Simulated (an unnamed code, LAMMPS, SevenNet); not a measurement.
Elastic constant C33 of wurtzite ZnS (high-temperature phase): levels of theory against measurement

Reference value: 141 GPa (measured, temperature not stated, not corrected to a static lattice; as tabulated in Grünwald et al. (2012), arXiv:1201.2992).

| level (code) | value (GPa) | cell (Å³/atom) |
|---|---|---|
| ionic model hamad2002 (shell model, LAMMPS) | 113 | 19.83 |
| SevenNet-l3i5 | 124 | 20.27 |
| PBE (unnamed code) | … | 20.18 |
| r²SCAN (unnamed code) | 152 | 19.59 |
| HSE06 (unnamed code) | 143 | 19.98 |

Task: Complete the blanks.

Result: 
- PBE (unnamed code), value (GPa): 135

Differences against the reference: ionic model hamad2002 -19.9 %, SevenNet-l3i5 -12.1 %, PBE -4.3 %, r²SCAN +7.8 %, HSE06 +1.4 %.

Leaving aside ionic model hamad2002 (such potentials are often fitted to it): The reference's temperature isn't stated, so close values are not ranked against it.

The measured value isn't corrected to a static lattice, so vibrations enter the comparison. A static lattice is as a rule stiffer than a warm one, by over a tenth in soft solids.  Each level is taken at its own relaxed cell. Cutoffs and k meshes differ between the levels. The unnamed code's density-functional and Hartree–Fock values are scalar-relativistic unless marked +SOC, with PAW data made under PBE.

Empirical potentials (ionic model hamad2002) are fitted to chosen data: where that held the value shown, agreement is built in, and what lay outside the fit can be far off. Machine-learned potentials (SevenNet-l3i5) are trained on DFT data: a solid inside that data is no test of them.

Differences are worked out from the printed values.
